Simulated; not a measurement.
# SiCN (doublet): PBE, r2SCAN, PBE0, B3LYP, r2SCANh over vertical spin and charge gaps and displaced geometries, cc-pVDZ


Method: cc-pVDZ, all electrons in the functionals; program: unnamed code, Gaussian basis.

Plan: PBE, r2SCAN, PBE0, B3LYP, r2SCANh, at charge 0, doublet; charge 0, quartet; charge 1, singlet; charge 1, triplet; displaced geometry v1; displaced geometry v2 (not every functional at every point).

15 further runs of the same task are left out: 1 for a known fault of the program, 8 that didn't finish, 6 set aside as unsound or not needed.

### 1 The system

The geometry is a PBE0/def2-TZVP stationary point (not a proven minimum).

3 atoms, charge 0, spin multiplicity 2.

Atoms are counted from 1 here; the program's logs count them from 0.

Bond lengths: C1–Si2 1.822 Å, Si2–N3 1.624 Å. Angles: C1–Si2–N3 157.5°.

No dispersion term is added. B3LYP takes the VWN-RPA correlation.

The geometry shown and the zero of energy belong to the point charge 0, doublet. The yardstick, UCCSD(T), and other wave-function levels (R restricted, U unrestricted, valence and pair active spaces) come from earlier runs.

### 2 PBE, charge 0, doublet

File in.yaml:

```yaml
crystal:
  periodic: [false, false, false]
  atoms:
    - {symbol: C, position_ang: [0.000000, -0.176914, 1.804270]}
    - {symbol: Si, position_ang: [0.000000, 0.160791, 0.014299]}
    - {symbol: N, position_ang: [0.000000, -0.170706, -1.575828]}
basis:
  gaussian: {orbitals: cc-pVDZ}
magnetization: {spin_polarized: true, initial_magnetization: 1}
hamiltonian: {xc: {name: PBE}}
output: {orbitals: {seedname: orbitals}}
```

Launch:

```console
$ dft run in.yaml --threads 1 --pin off --events-out ev --progress --plain --max-ram 2393MiB
```

Output, cut to the lines that bear on the results:

```text
Functional definition: PBE
  name "PBE"
  cite "Perdew, Burke & Ernzerhof, Phys. Rev. Lett. 77, 3865 (1996) doi:10.1103/PhysRevLett.77.3865"
  parent pbe
[...]
454 factors; integrals over basis functions are off by at most 7.3e-4 eV
[...]
mean field -10389.27912775 eV, -381.7989658385 hartree, gradient 7.9e-6 eV, S^2 1.117797; 13 other end points of the search recorded, 0 dependent functions left out
reference -10389.27915136 eV, -381.7989667063 hartree; 14, 13 occupied and 32, 33 virtual orbitals, 454 factors
Total energy: -10389.27915136 eV, -381.7989667063 hartree
```

It took 13 s on 1 thread of Arm Neoverse V1, shared host.

From the report: ⟨S²⟩ of the determinant 1.118 (pure doublet: 0.75).

### 3 PBE, charge 0, quartet

Changes to in.yaml since step 2:

```diff
@@ -8,3 +8,3 @@
   gaussian: {orbitals: cc-pVDZ}
-magnetization: {spin_polarized: true, initial_magnetization: 1}
+magnetization: {spin_polarized: true, initial_magnetization: 3}
 hamiltonian: {xc: {name: PBE}}
```

The command is unchanged.

Output, cut to the lines that bear on the results:

```text
Functional definition: PBE
  name "PBE"
  cite "Perdew, Burke & Ernzerhof, Phys. Rev. Lett. 77, 3865 (1996) doi:10.1103/PhysRevLett.77.3865"
  parent pbe
[...]
454 factors; integrals over basis functions are off by at most 7.3e-4 eV
[...]
mean field -10389.05765879 eV, -381.7908270043 hartree, gradient 2.4e-5 eV, S^2 3.850866; 9 other end points of the search recorded, 0 dependent functions left out
reference -10389.05768398 eV, -381.7908279300 hartree; 15, 12 occupied and 31, 34 virtual orbitals, 454 factors
Total energy: -10389.05768398 eV, -381.7908279300 hartree
```

It took 5.5 s on 1 thread of Arm Neoverse V1, shared host.

From the report: ⟨S²⟩ of the determinant 3.851 (pure quartet: 3.75).

From charge 0, doublet: +21.4 kJ/mol.

### 4 PBE, charge 1, singlet

Changes to in.yaml since step 3:

```diff
@@ -8,3 +8,4 @@
   gaussian: {orbitals: cc-pVDZ}
-magnetization: {spin_polarized: true, initial_magnetization: 3}
+total_charge: 1
+magnetization: {spin_polarized: true, initial_magnetization: 0}
 hamiltonian: {xc: {name: PBE}}
```

Launched as before.

Output, cut to the lines that bear on the results:

```text
Functional definition: PBE
  name "PBE"
  cite "Perdew, Burke & Ernzerhof, Phys. Rev. Lett. 77, 3865 (1996) doi:10.1103/PhysRevLett.77.3865"
  parent pbe
[...]
454 factors; integrals over basis functions are off by at most 7.3e-4 eV
[...]
mean field -10379.34618577 eV, -381.4339369535 hartree, gradient 1.4e-5 eV, S^2 1.080684; 15 other end points of the search recorded, 0 dependent functions left out
reference -10379.34621168 eV, -381.4339379058 hartree; 13, 13 occupied and 33, 33 virtual orbitals, 454 factors
Total energy: -10379.34621168 eV, -381.4339379058 hartree
```

Wall time 11 s (1 thread of Arm Neoverse V1, shared host).

From the report: ⟨S²⟩ of the determinant 1.081 (pure singlet: 0.00). The determinant is far from a pure spin state, so its energy mixes those of several spin states (harmless only where they are near-degenerate, as at dissociation).

From charge 0, doublet: +958.4 kJ/mol.

### 5 PBE, charge 1, triplet

Changes to in.yaml since step 4:

```diff
@@ -9,3 +9,3 @@
 total_charge: 1
-magnetization: {spin_polarized: true, initial_magnetization: 0}
+magnetization: {spin_polarized: true, initial_magnetization: 2}
 hamiltonian: {xc: {name: PBE}}
```

Same command.

Output, cut to the lines that bear on the results:

```text
Functional definition: PBE
  name "PBE"
  cite "Perdew, Burke & Ernzerhof, Phys. Rev. Lett. 77, 3865 (1996) doi:10.1103/PhysRevLett.77.3865"
  parent pbe
[...]
454 factors; integrals over basis functions are off by at most 7.3e-4 eV
[...]
mean field -10378.88632137 eV, -381.4170372486 hartree, gradient 2.0e-6 eV, S^2 2.678934; 14 other end points of the search recorded, 0 dependent functions left out
reference -10378.88634714 eV, -381.4170381954 hartree; 14, 12 occupied and 32, 34 virtual orbitals, 454 factors
Total energy: -10378.88634714 eV, -381.4170381954 hartree
```

It took 22 s on 1 thread of Arm Neoverse V1, shared host.

From the report: ⟨S²⟩ of the determinant 2.679 (pure triplet: 2.00). The determinant is far from a pure spin state, so its energy mixes those of several spin states (harmless only where they are near-degenerate, as at dissociation).

From charge 0, doublet: +1002.8 kJ/mol.

### 6 PBE, displaced geometry v1

File in.yaml:

```yaml
crystal:
  periodic: [false, false, false]
  atoms:
    - {symbol: C, position_ang: [-0.011769, -0.179710, 1.823979]}
    - {symbol: Si, position_ang: [-0.012602, 0.141852, 0.022855]}
    - {symbol: N, position_ang: [0.035362, -0.130334, -1.609885]}
basis:
  gaussian: {orbitals: cc-pVDZ}
magnetization: {spin_polarized: true, initial_magnetization: 1}
hamiltonian: {xc: {name: PBE}}
output: {orbitals: {seedname: orbitals}}
```

Launched as before.

Output, cut to the lines that bear on the results:

```text
Functional definition: PBE
  name "PBE"
  cite "Perdew, Burke & Ernzerhof, Phys. Rev. Lett. 77, 3865 (1996) doi:10.1103/PhysRevLett.77.3865"
  parent pbe
[...]
454 factors; integrals over basis functions are off by at most 7.4e-4 eV
[...]
mean field -10389.29824051 eV, -381.7996682195 hartree, gradient 4.9e-6 eV, S^2 1.154500; 10 other end points of the search recorded, 0 dependent functions left out
reference -10389.29826407 eV, -381.7996690852 hartree; 14, 13 occupied and 32, 33 virtual orbitals, 454 factors
Total energy: -10389.29826407 eV, -381.7996690852 hartree
```

Wall time 10 s (1 thread of Arm Neoverse V1, shared host).

From the report: ⟨S²⟩ of the determinant 1.155 (pure doublet: 0.75).

From charge 0, doublet: -1.8 kJ/mol.

### 7 PBE, displaced geometry v2

File in.yaml:

```yaml
crystal:
  periodic: [false, false, false]
  atoms:
    - {symbol: C, position_ang: [0.108436, -0.175035, 1.797368]}
    - {symbol: Si, position_ang: [-0.056438, 0.171044, 0.018991]}
    - {symbol: N, position_ang: [0.020183, -0.192877, -1.579316]}
basis:
  gaussian: {orbitals: cc-pVDZ}
magnetization: {spin_polarized: true, initial_magnetization: 1}
hamiltonian: {xc: {name: PBE}}
output: {orbitals: {seedname: orbitals}}
```

Same command.

Output, cut to the lines that bear on the results:

```text
Functional definition: PBE
  name "PBE"
  cite "Perdew, Burke & Ernzerhof, Phys. Rev. Lett. 77, 3865 (1996) doi:10.1103/PhysRevLett.77.3865"
  parent pbe
[...]
454 factors; integrals over basis functions are off by at most 7.4e-4 eV
[...]
mean field -10389.29152409 eV, -381.7994213955 hartree, gradient 7.0e-6 eV, S^2 1.137366; 10 other end points of the search recorded, 0 dependent functions left out
reference -10389.29154771 eV, -381.7994222635 hartree; 14, 13 occupied and 32, 33 virtual orbitals, 454 factors
Total energy: -10389.29154771 eV, -381.7994222635 hartree
```

Run time: 9 s. Hardware: 1 thread of Arm Neoverse V1, shared host.

From the report: ⟨S²⟩ of the determinant 1.137 (pure doublet: 0.75).

From charge 0, doublet: -1.2 kJ/mol.

### 8 r2SCAN, charge 0, doublet

File in.yaml:

```yaml
crystal:
  periodic: [false, false, false]
  atoms:
    - {symbol: C, position_ang: [0.000000, -0.176914, 1.804270]}
    - {symbol: Si, position_ang: [0.000000, 0.160791, 0.014299]}
    - {symbol: N, position_ang: [0.000000, -0.170706, -1.575828]}
basis:
  gaussian: {orbitals: cc-pVDZ}
magnetization: {spin_polarized: true, initial_magnetization: 1}
hamiltonian: {xc: {name: r2SCAN}}
```

The command is unchanged.

Output, cut to the lines that bear on the results:

```text
Functional definition: r2SCAN
  name "r2SCAN"
  cite "Furness, Kaplan, Ning, Perdew & Sun, J. Phys. Chem. Lett. 11, 8208 (2020) doi:10.1021/acs.jpclett.0c02405"
  cite "Furness, Kaplan, Ning, Perdew & Sun, J. Phys. Chem. Lett. 11, 9248 (2020) doi:10.1021/acs.jpclett.0c03077"
  parent r2scan
[...]
454 factors; integrals over basis functions are off by at most 7.3e-4 eV
[...]
mean field -10394.00616112 eV, -381.9726811106 hartree, gradient 8.1e-6 eV, S^2 1.422793; 13 other end points of the search recorded, 0 dependent functions left out
reference -10394.00616883 eV, -381.9726813940 hartree; 14, 13 occupied and 32, 33 virtual orbitals, 454 factors
Total energy: -10394.00616883 eV, -381.9726813940 hartree
```

Wall time 28 s (1 thread of Arm Neoverse V1, shared host).

From the report: ⟨S²⟩ of the determinant 1.423 (pure doublet: 0.75). The determinant is far from a pure spin state, so its energy mixes those of several spin states (harmless only where they are near-degenerate, as at dissociation).

### 9 r2SCAN, charge 0, quartet

Changes to in.yaml since step 8:

```diff
@@ -8,3 +8,4 @@
   gaussian: {orbitals: cc-pVDZ}
-magnetization: {spin_polarized: true, initial_magnetization: 1}
+magnetization: {spin_polarized: true, initial_magnetization: 3}
 hamiltonian: {xc: {name: r2SCAN}}
+output: {forces: true}
```

Launched as before.

Output:

```text
Functional definition: r2SCAN
  name "r2SCAN"
  cite "Furness, Kaplan, Ning, Perdew & Sun, J. Phys. Chem. Lett. 11, 8208 (2020) doi:10.1021/acs.jpclett.0c02405"
  cite "Furness, Kaplan, Ning, Perdew & Sun, J. Phys. Chem. Lett. 11, 9248 (2020) doi:10.1021/acs.jpclett.0c03077"
  parent r2scan
  parameter k0 = 0.174
  parameter k1 = 0.065
  parameter a1 = 4.9479
  exchange = r2scan_x(k0 = k0, k1 = k1, a1 = a1)
  correlation = r2scan_c
454 factors; integrals over basis functions are off by at most 7.3e-4 eV
mean field evaluation 1: about -10380.5775 eV, gradient 5.1e1 eV
mean field evaluation 2: about -10216.8276 eV, gradient 1.2e2 eV
mean field evaluation 4: about -10358.5324 eV, gradient 7.4e1 eV
mean field evaluation 8: about -10394.0132 eV, gradient 1.3e0 eV
mean field evaluation 16: about -10394.0386 eV, gradient 7.0e-3 eV
mean field evaluation 32: about -10392.2257 eV, gradient 1.2e1 eV
mean field evaluation 64: about -10393.9711 eV, gradient 2.2e0 eV
mean field -10394.03856073 eV, -381.9738717743 hartree, gradient 1.6e-5 eV, S^2 4.011525; 6 other end points of the search recorded, 0 dependent functions left out
the calculation of the forces begins
reference -10394.03856882 eV, -381.9738720718 hartree; 15, 12 occupied and 31, 34 virtual orbitals, 454 factors
Total energy: -10394.03856882 eV, -381.9738720718 hartree
Atom 0 at     0.000000    -0.176914     1.804270 Å, force    -0.000000     0.281093    -1.072243 eV/Å
Atom 1 at     0.000000     0.160791     0.014299 Å, force     0.000000    -0.319013     1.315833 eV/Å
Atom 2 at     0.000000    -0.170706    -1.575828 Å, force    -0.000000     0.037920    -0.243590 eV/Å
Dipole moment:     0.000000     0.095535     0.383541 e Å
```

Wall time 13 s (1 thread of Arm Neoverse V1, shared host).

From the report: ⟨S²⟩ of the determinant 4.012 (pure quartet: 3.75).

From charge 0, doublet: -3.1 kJ/mol.

### 10 r2SCAN, charge 1, singlet

Changes to in.yaml since step 9:

```diff
@@ -8,4 +8,4 @@
   gaussian: {orbitals: cc-pVDZ}
-magnetization: {spin_polarized: true, initial_magnetization: 3}
+total_charge: 1
+magnetization: {spin_polarized: true, initial_magnetization: 0}
 hamiltonian: {xc: {name: r2SCAN}}
-output: {forces: true}
```

The command is unchanged.

Output, cut to the lines that bear on the results:

```text
Functional definition: r2SCAN
  name "r2SCAN"
  cite "Furness, Kaplan, Ning, Perdew & Sun, J. Phys. Chem. Lett. 11, 8208 (2020) doi:10.1021/acs.jpclett.0c02405"
  cite "Furness, Kaplan, Ning, Perdew & Sun, J. Phys. Chem. Lett. 11, 9248 (2020) doi:10.1021/acs.jpclett.0c03077"
  parent r2scan
[...]
454 factors; integrals over basis functions are off by at most 7.3e-4 eV
[...]
mean field -10384.00394108 eV, -381.6051063039 hartree, gradient 1.0e-5 eV, S^2 1.459099; 15 other end points of the search recorded, 0 dependent functions left out
reference -10384.00394925 eV, -381.6051066043 hartree; 13, 13 occupied and 33, 33 virtual orbitals, 454 factors
Total energy: -10384.00394925 eV, -381.6051066043 hartree
```

It took 28 s on 1 thread of Arm Neoverse V1, shared host.

From the report: ⟨S²⟩ of the determinant 1.459 (pure singlet: 0.00). The determinant is far from a pure spin state, so its energy mixes those of several spin states (harmless only where they are near-degenerate, as at dissociation).

From charge 0, doublet: +965.1 kJ/mol.

### 11 r2SCAN, charge 1, triplet

Changes to in.yaml since step 10:

```diff
@@ -9,3 +9,3 @@
 total_charge: 1
-magnetization: {spin_polarized: true, initial_magnetization: 0}
+magnetization: {spin_polarized: true, initial_magnetization: 2}
 hamiltonian: {xc: {name: r2SCAN}}
```

Launched as before.

Output, cut to the lines that bear on the results:

```text
Functional definition: r2SCAN
  name "r2SCAN"
  cite "Furness, Kaplan, Ning, Perdew & Sun, J. Phys. Chem. Lett. 11, 8208 (2020) doi:10.1021/acs.jpclett.0c02405"
  cite "Furness, Kaplan, Ning, Perdew & Sun, J. Phys. Chem. Lett. 11, 9248 (2020) doi:10.1021/acs.jpclett.0c03077"
  parent r2scan
[...]
454 factors; integrals over basis functions are off by at most 7.3e-4 eV
[...]
mean field -10383.84167245 eV, -381.5991430418 hartree, gradient 5.2e-6 eV, S^2 2.856380; 14 other end points of the search recorded, 0 dependent functions left out
reference -10383.84168050 eV, -381.5991433377 hartree; 14, 12 occupied and 32, 34 virtual orbitals, 454 factors
Total energy: -10383.84168050 eV, -381.5991433377 hartree
```

Run time: 31 s. Hardware: 1 thread of Arm Neoverse V1, shared host.

From the report: ⟨S²⟩ of the determinant 2.856 (pure triplet: 2.00). The determinant is far from a pure spin state, so its energy mixes those of several spin states (harmless only where they are near-degenerate, as at dissociation).

From charge 0, doublet: +980.7 kJ/mol.

### 12 r2SCAN, displaced geometry v1

File in.yaml:

```yaml
crystal:
  periodic: [false, false, false]
  atoms:
    - {symbol: C, position_ang: [-0.011769, -0.179710, 1.823979]}
    - {symbol: Si, position_ang: [-0.012602, 0.141852, 0.022855]}
    - {symbol: N, position_ang: [0.035362, -0.130334, -1.609885]}
basis:
  gaussian: {orbitals: cc-pVDZ}
magnetization: {spin_polarized: true, initial_magnetization: 1}
hamiltonian: {xc: {name: r2SCAN}}
```

Launched as before.

Output, cut to the lines that bear on the results:

```text
Functional definition: r2SCAN
  name "r2SCAN"
  cite "Furness, Kaplan, Ning, Perdew & Sun, J. Phys. Chem. Lett. 11, 8208 (2020) doi:10.1021/acs.jpclett.0c02405"
  cite "Furness, Kaplan, Ning, Perdew & Sun, J. Phys. Chem. Lett. 11, 9248 (2020) doi:10.1021/acs.jpclett.0c03077"
  parent r2scan
[...]
454 factors; integrals over basis functions are off by at most 7.4e-4 eV
[...]
mean field -10394.01646001 eV, -381.9730595879 hartree, gradient 8.9e-6 eV, S^2 1.442692; 13 other end points of the search recorded, 0 dependent functions left out
reference -10394.01646768 eV, -381.9730598698 hartree; 14, 13 occupied and 32, 33 virtual orbitals, 454 factors
Total energy: -10394.01646768 eV, -381.9730598698 hartree
```

Run time: 30 s. Hardware: 1 thread of Arm Neoverse V1, shared host.

From the report: ⟨S²⟩ of the determinant 1.443 (pure doublet: 0.75). The determinant is far from a pure spin state, so its energy mixes those of several spin states (harmless only where they are near-degenerate, as at dissociation).

From charge 0, doublet: -1.0 kJ/mol.

[end of part 1 of 3]
